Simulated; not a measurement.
## Data sheet: CsCl (DFT)

CsCl:
Space group Pm-3m (No. 221); a = b = c = 4.0682 Å, α = β = γ = 90.00°

```csv
atom,site,symmetry,x,y,z
Cs,1a,m-3m,0.0000,0.0000,0.0000
Cl,1b,m-3m,0.5000,0.5000,0.5000
```

Space group Pm-3m (No. 221), CsCl type; conventional cell a = 4.0682 Å, b = 4.0682 Å, c = 4.0682 Å, α = 90.00°, β = 90.00°, γ = 90.00°.

Method: PBEsol (plane waves, PAW). Structure relaxed to zero pressure with the same functional. Other levels are named where they apply.

**Cell and energy**

| Quantity | Value |
|---|---|
| Volume per atom | 33.66 Å³ |
| Density | 4.15 g/cm³ |
| Formation energy from the elements (no fitted shifts) | -1.96 eV/atom |

**Electronic structure**

| Quantity | Result |
|---|---|
| Band gap | 5.23 eV (direct) |
| Valence-band maximum | at Γ |
| Conduction-band minimum | at Γ |
| Electron effective mass, band 1 of 2 at the edge | 1.3 along [100], 0.77 along [110], 0.55 along [111] (mₑ) |
| Electron effective mass, band 2 of 2 at the edge | 0.35 along [100], 0.43 along [110], 0.55 along [111] (mₑ) |
| Hole effective mass, band 1 of 3 at the edge | 3.5 along [100], 3.5 along [110], 2.9 along [111] (mₑ) |
| Hole effective mass, band 2 of 3 at the edge | 3.5 along [100], 2.7 along [110], 2.9 along [111] (mₑ) |
| Hole effective mass, band 3 of 3 at the edge | 0.54 along [100], 0.57 along [110], 0.58 along [111] (mₑ) |
| HSE06 gap on the PBEsol cell | 6.64 eV |

**Mechanics**

| Property | Result |
|---|---|
| Bulk modulus (Birch–Murnaghan fit) | 18.5 GPa |
| Pressure derivative B′ | 5.3 |

Measured values beside these (the calculation is for a static lattice, so differences also hold thermal and zero-point effects unless the basis says static lattice):

| quantity | measured | PBEsol | basis and source |
|---|---|---|---|
| B₀ (GPa) | 18.2 | 18.5 | room temperature; as given in arXiv:1605.08080 |
| ΔH_f (eV/atom) | -2.29 | -1.96 | room temperature; 298 K; as given in McBride, Gordon, Reno, NASA TM-4513 (1993) |

Symmetry was held in the PBEsol relaxation. The references are the lowest solids computed at this level, not always the standard phases (solids in place of the gases). Scalar-relativistic: spin–orbit coupling is off unless named, which matters more the heavier the elements.

Potentials: the later of the program's two PAW sets.
